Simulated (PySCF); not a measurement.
# Si2H6: NMR shifts and electronic excitations in gas and solvents, part 1 of 2

Aim: compute the NMR shifts and electronic excitations of Si2H6 (`[SiH3][SiH3]`), and see what a dielectric continuum does where one was used.

Computed with PySCF 2.14.0, with density-fitted response routines of our own, on a single molecule, in the gas phase or a continuum. Atoms are numbered from 0 throughout.

**The experiment to reproduce.**

C. Corminboeuf, T. Heine, J. Weber, Chem. Phys. Lett. 357 (2002) 1 reports: 29Si shift of Si0, Si1 against TMS (phase not stated) -103.1 ppm.

From NIST CCCBDB Release 22 (SRD 101), experimental polarizabilities, for the gas: polarisability 9.41 Å³.

How close the calculation comes is told below.

### Step 1. The molecule as given

8 atoms, charge 0, multiplicity 1; geometry from: GFN2-xTB. The atoms were then displaced at random by about 0.01 Å, so the start is not that level's minimum.

Bonds of the start (Å): Si0–Si1 2.28, Si0–H2 1.48, Si0–H3 1.49, Si0–H4 1.46, Si1–H5 1.46, Si1–H6 1.48, Si1–H7 1.48.

### Step 2. Relaxing the molecule at PBE0-D3(BJ)/def2-SVP

What the job is given:

```
{"job": {"xc": "PBE0", "basis": "def2-SVP", "d3": "d3bj", "grid": 1, "shake": 0.01, "kind": "geom"}, "charge": 0, "multiplicity": 1}
Si    -1.124450     0.091380    -0.016820
Si     1.142810    -0.117720     0.012050
H     -1.805370    -0.788770    -0.990070
H     -1.536170     1.474200    -0.387570
H     -1.759860    -0.173100     1.269620
H      1.562020    -1.466850     0.371830
H      1.799100     0.783070     0.979890
H      1.777050     0.178640    -1.291400
```

Launch:

```bash
OMP_NUM_THREADS=1 python probes_run.py task.json out
```

This one command runs all jobs of the session in turn.

Standard output:

```text
step   0  E = -582.13483875  max force = 0.015138
step   1  E = -582.13877136  max force = 0.001928
step   2  E = -582.13883833  max force = 0.000818
step   3  E = -582.13884868  max force = 0.000102
optimisation converged
```

Run time: 6.4 s. Hardware: 1 thread of Arm Neoverse N1, shared host; peak memory 0.3 GiB.

Step by step:

| step | energy from step 0 (eV) | largest force component (eV/Å) |
| --- | --- | --- |
| 0 | 0.0000 | 0.7784 |
| 1 | -0.1070 | 0.0991 |
| 2 | -0.1088 | 0.0421 |
| 3 | -0.1091 | 0.0052 |

Distances of close pairs at the start and the end, largest changes first:

| bond | before (Å) | after (Å) | change (Å) |
| --- | --- | --- | --- |
| Si0–Si1 | 2.277 | 2.345 | +0.068 |
| Si1–H5 | 1.458 | 1.495 | +0.037 |
| Si0–H4 | 1.459 | 1.495 | +0.036 |
| Si1–H6 | 1.476 | 1.495 | +0.019 |
| Si0–H2 | 1.478 | 1.495 | +0.017 |
| Si1–H7 | 1.480 | 1.496 | +0.016 |
| Si0–H3 | 1.490 | 1.496 | +0.006 |

The next job starts from the end point, and lists it.

| at the end point | value |
| --- | --- |
| point group (found at 0.08 Å tolerance) | D3d |
| rotational constants (GHz, main isotopes) | 42.417, 5.047, 5.047 |
| dipole moment (D) | 0.01 |

### Step 3. NMR shieldings: PBE0/pcSseg-1 in chloroform

What the job is given:

```
{"job": {"kind": "nmr", "xc": "PBE0", "basis": "pcSseg-1", "solvent": "chloroform", "pop": true}, "charge": 0, "multiplicity": 1}
Si    -1.181745     0.159027    -0.055407
Si     1.148807    -0.096767     0.005437
H     -1.779713    -0.774389    -1.059183
H     -1.528339     1.562782    -0.437676
H     -1.773264    -0.133156     1.286490
H      1.511581    -1.497999     0.380315
H      1.742026     0.838758     1.010089
H      1.731195     0.207325    -1.338144
```

Method: GIAO PBE0/pcSseg-1 NMR shielding, non-relativistic, IEF-PCM chloroform.

Standard output:

```text
coarse grid: 6968 points
cycle   1  E = -582.2851805226  dE = -3.291e-01  |g| = 1.012e-01  |ddm| = 2.288e+00
cycle   2  E = -582.2873861481  dE = -2.206e-03  |g| = 4.244e-02  |ddm| = 1.723e-01
cycle   3  E = -582.2876533286  dE = -2.672e-04  |g| = 8.534e-03  |ddm| = 4.752e-02
cycle   4  E = -582.2876737020  dE = -2.037e-05  |g| = 1.817e-03  |ddm| = 1.514e-02
cycle   5  E = -582.2876751713  dE = -1.469e-06  |g| = 1.496e-04  |ddm| = 3.544e-03
final grid: 56088 points
cycle   6  E = -582.2981705214  dE = -4.236e-06  |g| = 1.174e-03  |ddm| = 6.974e-03
cycle   7  E = -582.2981705888  dE = -6.740e-08  |g| = 4.968e-04  |ddm| = 1.150e-03
cycle   8  E = -582.2981706125  dE = -2.365e-08  |g| = 6.236e-05  |ddm| = 4.113e-04
cycle   9  E = -582.2981706137  dE = -1.226e-09  |g| = 8.076e-06  |ddm| = 1.037e-04
cycle  10  E = -582.2981706137  dE = -3.570e-11  |g| = 6.449e-07  |ddm| = 2.060e-05
converged SCF energy = -582.2981706137

GIAO shielding tensors (ppm)
atom      isotropic    diamagn.    paramagn.     s11        s22        s33       span
  0 Si     458.924     879.597    -420.672    456.348    457.203    463.221      6.873
  1 Si     458.927     879.608    -420.681    456.407    457.133    463.242      6.835
  2 H       27.706      28.606      -0.901     24.729     25.437     32.952      8.224
  3 H       27.707      28.604      -0.898     24.726     25.452     32.942      8.215
  4 H       27.708      28.617      -0.909     24.731     25.436     32.956      8.225
  5 H       27.711      28.634      -0.923     24.735     25.436     32.961      8.226
  6 H       27.707      28.623      -0.917     24.728     25.444     32.948      8.221
  7 H       27.705      28.614      -0.909     24.726     25.446     32.943      8.218
```

Wall time 4.8 s (1 thread of Arm Neoverse N1, shared host); peak memory 0.37 GiB.

Shifts follow as δ = σ(reference) − σ, with reference shieldings (ppm) from runs at the same level and on the same kind of geometry: 1H TMS 31.25, 29Si TMS 351.9. The references are single molecules in the same continuum. Atoms listed in one row are averaged.

| atoms | environment | σ (ppm) | δ (ppm) | measured |
| --- | --- | --- | --- | --- |
| H2, H3, H4, H5, H6, H7 | hydrogen on a silicon bonded to Si | 27.71 | 3.54 | – |
| Si0, Si1 | silicon bonded to Si, 3 H | 458.9 | -107.1 | -103.1 |

Measured values: C. Corminboeuf, T. Heine, J. Weber, Chem. Phys. Lett. 357 (2002) 1, against TMS.

Charges from the same density, by scheme (e):

| atoms | Mulliken | IAO | Hirshfeld | ESP fit |
| --- | --- | --- | --- | --- |
| Si0, Si1 | 0.18 | 0.28 | 0.22 | 0.22 |

Mayer bond orders: Si0–Si1 0.92.

### Step 4. Nuclear shieldings: PBE0/pcSseg-1 in dimethylsulfoxide

Same as in step 3 but for these lines:

```diff
@@ -1,2 +1,2 @@
-{"job": {"kind": "nmr", "xc": "PBE0", "basis": "pcSseg-1", "solvent": "chloroform", "pop": true}, "charge": 0, "multiplicity": 1}
+{"job": {"kind": "nmr", "xc": "PBE0", "basis": "pcSseg-1", "solvent": "dimethylsulfoxide", "pop": false}, "charge": 0, "multiplicity": 1}
 Si    -1.181745     0.159027    -0.055407
```

Method: GIAO PBE0/pcSseg-1 NMR shielding, non-relativistic, IEF-PCM dimethylsulfoxide.

Standard output:

```text
coarse grid: 6968 points
cycle   1  E = -582.2852950481  dE = -3.292e-01  |g| = 1.006e-01  |ddm| = 2.287e+00
cycle   2  E = -582.2875180928  dE = -2.223e-03  |g| = 4.115e-02  |ddm| = 1.752e-01
cycle   3  E = -582.2877575185  dE = -2.394e-04  |g| = 8.123e-03  |ddm| = 4.497e-02
cycle   4  E = -582.2877753945  dE = -1.788e-05  |g| = 1.737e-03  |ddm| = 1.524e-02
cycle   5  E = -582.2877767388  dE = -1.344e-06  |g| = 1.591e-04  |ddm| = 3.473e-03
final grid: 56088 points
cycle   6  E = -582.2982729062  dE = -4.250e-06  |g| = 1.169e-03  |ddm| = 7.011e-03
cycle   7  E = -582.2982729751  dE = -6.892e-08  |g| = 4.869e-04  |ddm| = 1.192e-03
cycle   8  E = -582.2982729967  dE = -2.157e-08  |g| = 5.847e-05  |ddm| = 3.904e-04
cycle   9  E = -582.2982729977  dE = -1.045e-09  |g| = 8.399e-06  |ddm| = 1.030e-04
cycle  10  E = -582.2982729978  dE = -3.524e-11  |g| = 6.774e-07  |ddm| = 2.282e-05
converged SCF energy = -582.2982729978

GIAO shielding tensors (ppm)
atom      isotropic    diamagn.    paramagn.     s11        s22        s33       span
  0 Si     458.596     879.574    -420.979    455.920    456.763    463.104      7.184
  1 Si     458.599     879.586    -420.987    455.964    456.707    463.124      7.160
  2 H       27.710      28.612      -0.902     24.738     25.445     32.948      8.210
  3 H       27.713      28.612      -0.899     24.738     25.462     32.938      8.201
  4 H       27.712      28.622      -0.910     24.740     25.443     32.952      8.212
  5 H       27.716      28.640      -0.924     24.745     25.445     32.958      8.213
  6 H       27.711      28.629      -0.918     24.737     25.452     32.945      8.207
  7 H       27.710      28.620      -0.910     24.735     25.455     32.939      8.204
```

Wall time 3.5 s (1 thread of Arm Neoverse N1, shared host); peak memory 0.37 GiB.

Key values: δ Si0 -106.8, H2 3.53 ppm (means over like atoms).

### Step 5. NMR shieldings: PBE0/pcSseg-1 in methanol

Same as in step 4 but for these lines:

```diff
@@ -1,2 +1,2 @@
-{"job": {"kind": "nmr", "xc": "PBE0", "basis": "pcSseg-1", "solvent": "dimethylsulfoxide", "pop": false}, "charge": 0, "multiplicity": 1}
+{"job": {"kind": "nmr", "xc": "PBE0", "basis": "pcSseg-1", "solvent": "methanol", "pop": false}, "charge": 0, "multiplicity": 1}
 Si    -1.181745     0.159027    -0.055407
```

Level: GIAO PBE0/pcSseg-1 NMR shielding, non-relativistic, IEF-PCM methanol.

Standard output:

```text
coarse grid: 6968 points
cycle   1  E = -582.2852889478  dE = -3.292e-01  |g| = 1.007e-01  |ddm| = 2.287e+00
cycle   2  E = -582.2875110062  dE = -2.222e-03  |g| = 4.122e-02  |ddm| = 1.750e-01
cycle   3  E = -582.2877518405  dE = -2.408e-04  |g| = 8.144e-03  |ddm| = 4.510e-02
cycle   4  E = -582.2877698393  dE = -1.800e-05  |g| = 1.741e-03  |ddm| = 1.523e-02
cycle   5  E = -582.2877711902  dE = -1.351e-06  |g| = 1.585e-04  |ddm| = 3.477e-03
final grid: 56088 points
cycle   6  E = -582.2982673114  dE = -4.249e-06  |g| = 1.169e-03  |ddm| = 7.009e-03
cycle   7  E = -582.2982673802  dE = -6.883e-08  |g| = 4.874e-04  |ddm| = 1.189e-03
cycle   8  E = -582.2982674019  dE = -2.168e-08  |g| = 5.867e-05  |ddm| = 3.915e-04
cycle   9  E = -582.2982674029  dE = -1.052e-09  |g| = 8.378e-06  |ddm| = 1.030e-04
cycle  10  E = -582.2982674030  dE = -4.081e-11  |g| = 6.749e-07  |ddm| = 2.269e-05
converged SCF energy = -582.2982674030

GIAO shielding tensors (ppm)
atom      isotropic    diamagn.    paramagn.     s11        s22        s33       span
  0 Si     458.614     879.576    -420.961    455.944    456.788    463.111      7.166
  1 Si     458.617     879.587    -420.970    455.989    456.731    463.131      7.142
  2 H       27.710      28.612      -0.901     24.737     25.444     32.949      8.211
  3 H       27.712      28.611      -0.899     24.737     25.461     32.939      8.201
  4 H       27.712      28.622      -0.910     24.740     25.443     32.953      8.213
  5 H       27.716      28.639      -0.924     24.744     25.444     32.958      8.213
  6 H       27.711      28.629      -0.918     24.737     25.452     32.945      8.208
  7 H       27.710      28.619      -0.910     24.735     25.454     32.939      8.205
```

Wall time 3.5 s (1 thread of Arm Neoverse N1, shared host); peak memory 0.37 GiB.

This run: δ Si0 -106.8, H2 3.53 ppm (means over like atoms).

### Step 6. Shielding tensors: WP04/pcSseg-1 in chloroform

Same as in step 5 but for these lines:

```diff
@@ -1,2 +1,2 @@
-{"job": {"kind": "nmr", "xc": "PBE0", "basis": "pcSseg-1", "solvent": "methanol", "pop": false}, "charge": 0, "multiplicity": 1}
+{"job": {"kind": "nmr", "xc": "WP04", "basis": "pcSseg-1", "solvent": "chloroform", "pop": false}, "charge": 0, "multiplicity": 1}
 Si    -1.181745     0.159027    -0.055407
```

With the program's defaults for keys left out, this is: GIAO WP04/pcSseg-1 NMR shielding, non-relativistic, IEF-PCM chloroform.

Standard output:

```text
coarse grid: 6968 points
cycle   1  E = -589.3254837751  dE = -3.525e-01  |g| = 1.865e-01  |ddm| = 2.371e+00
cycle   2  E = -589.3310157915  dE = -5.532e-03  |g| = 7.352e-02  |ddm| = 3.049e-01
cycle   3  E = -589.3315641137  dE = -5.483e-04  |g| = 7.453e-03  |ddm| = 6.586e-02
cycle   4  E = -589.3315731810  dE = -9.067e-06  |g| = 2.382e-03  |ddm| = 1.223e-02
final grid: 56088 points
cycle   5  E = -589.3423617886  dE = -1.995e-06  |g| = 9.490e-04  |ddm| = 7.250e-03
cycle   6  E = -589.3423619200  dE = -1.315e-07  |g| = 7.401e-04  |ddm| = 2.511e-03
cycle   7  E = -589.3423621408  dE = -2.208e-07  |g| = 1.027e-04  |ddm| = 1.169e-03
cycle   8  E = -589.3423621417  dE = -8.828e-10  |g| = 3.741e-06  |ddm| = 7.282e-05
converged SCF energy = -589.3423621417

GIAO shielding tensors (ppm)
atom      isotropic    diamagn.    paramagn.     s11        s22        s33       span
  0 Si     426.227     881.589    -455.362    420.923    421.763    435.995     15.072
  1 Si     426.232     881.606    -455.374    420.979    421.700    436.016     15.036
  2 H       28.535      29.684      -1.149     25.883     26.443     33.279      7.396
  3 H       28.536      29.672      -1.135     25.882     26.457     33.270      7.388
  4 H       28.536      29.703      -1.167     25.885     26.442     33.283      7.398
  5 H       28.539      29.726      -1.187     25.888     26.442     33.287      7.399
  6 H       28.536      29.705      -1.169     25.882     26.449     33.276      7.394
  7 H       28.534      29.687      -1.152     25.881     26.452     33.271      7.391
```

Run time: 3.4 s. Hardware: 1 thread of Arm Neoverse N1, shared host; peak memory 0.38 GiB.

In short: δ Si0 -87.6, H2 3.01 ppm (means over like atoms).

(Continued in part 2 of 2.)
